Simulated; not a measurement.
For zinc-blende CdSe, PBEsol (PAW) gives:

```
Quantity                                 Value
------------------------------  --------------
equilibrium lattice constant a         6.082 Å
bulk modulus                          52.1 GPa
cohesive energy                   2.67 eV/atom
band gap                               0.48 eV
enthalpy of formation           -0.571 eV/atom
```

### Question
What does PBE0 (PAW) give for the same quantities?

### Answer

- lattice constant a: 6.139 Å (grows by 0.9 %)
- bulk modulus: 51.1 GPa (falls by 1.9 %)
- cohesive energy: 2.39 eV/atom (decreases by 0.28 eV/atom)
- band gap: 2.06 eV (increases by 1.58 eV)
- formation enthalpy: -0.766 eV/atom (moves by -0.195 eV/atom)

For comparison: lattice constant a 6.077 Å (measured, room temperature, no zero-point or thermal correction, sources range from 6.052 to 6.084; as tabulated in arXiv:1206.3780); cohesive energy 2.46 eV/atom (measured, temperature not stated, not corrected to a static lattice; as tabulated in Verma et al. (2010), arXiv:1001.1248); band gap 1.77 eV (measured, low temperature, not corrected to a static lattice, sources range from 1.75 to 1.90; as tabulated in arXiv:1206.3780).

Changes are worked out from the printed values.

Unless a cell is named, each level is at its own relaxed cell (PBEsol 28.12, PBE0 28.91 Å³/atom).

Spin–orbit coupling is included only where a level's name says +SOC; with heavier elements it mostly lowers gaps and can invert bands. Density-functional gaps are differences of (generalised) Kohn–Sham levels.

The program's density-functional and Hartree–Fock values are scalar-relativistic unless marked +SOC, with PAW data made under PBE.
